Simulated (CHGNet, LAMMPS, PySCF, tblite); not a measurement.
**Cubic BN, cohesive energy**

Reference value: 6.76 eV/atom (measured, static lattice: zero-point vibration energy added; as tabulated in Mejia-Rodriguez and Trickey (2018), arXiv:1807.09216).

### Question
What do Tersoff BNC.tersoff, GFN1-xTB, CHGNet 0.3.0, PBE, Hartree–Fock, MP2, CCSD give, and how far is each from the reference?

### Answer

| level (code) | value (eV/atom) | cell (Å³/atom) | error (eV/atom) |
|---|---|---|---|
| Tersoff BNC.tersoff (LAMMPS) | 7.78 | 5.33 | +1.02 |
| GFN1-xTB (tblite) | 8.31 | 5.89 | +1.55 |
| CHGNet 0.3.0 | 6.64 | 5.94 | -0.12 |
| PBE (PySCF) | 6.92 ± 0.05 | 5.96 | +0.16 |
| Hartree–Fock (PySCF) | 4.82 ± 0.09 | 5.81 | -1.94 |
| MP2 (PySCF) | 7.29 ± 0.1 | 5.81 | +0.53 |
| CCSD (PySCF) | 6.80 ± 0.1 | 5.81 | +0.04 |

Leaving aside Tersoff BNC.tersoff (doubt noted below), GFN1-xTB (doubt noted below), CHGNet 0.3.0 (doubt noted below): Closest of the ranked levels: CCSD (+0.04 eV/atom). Among them Hartree–Fock (-1.94 eV/atom) misses by most. The bars of CCSD and PBE overlap, so the order of these two is not settled.

A ± on a computed value is a rough bar: the spread of its extrapolation, a floor set from checks against published values, or a statistical error. Tersoff BNC.tersoff: the potential file covers more elements than this solid holds. GFN1-xTB: the free atoms are run in the same model without spin. GFN1-xTB: the method was fitted mainly to molecules. GFN1-xTB: the run uses a supercell at the zone centre in place of a k mesh. CHGNet 0.3.0: free atoms can lie outside what these potentials were trained on. CHGNet 0.3.0: the energies of CHGNet 0.3.0 can hold anion corrections fitted to measured formation enthalpies. Each level is taken at its own relaxed cell.

Empirical potentials (Tersoff BNC.tersoff) are fitted to chosen data: where that held the value shown, agreement is built in, and what lay outside the fit can be far off. Machine-learned potentials (CHGNet 0.3.0) are trained on DFT data: a solid inside that data is no test of them.

Differences are worked out from the printed values.
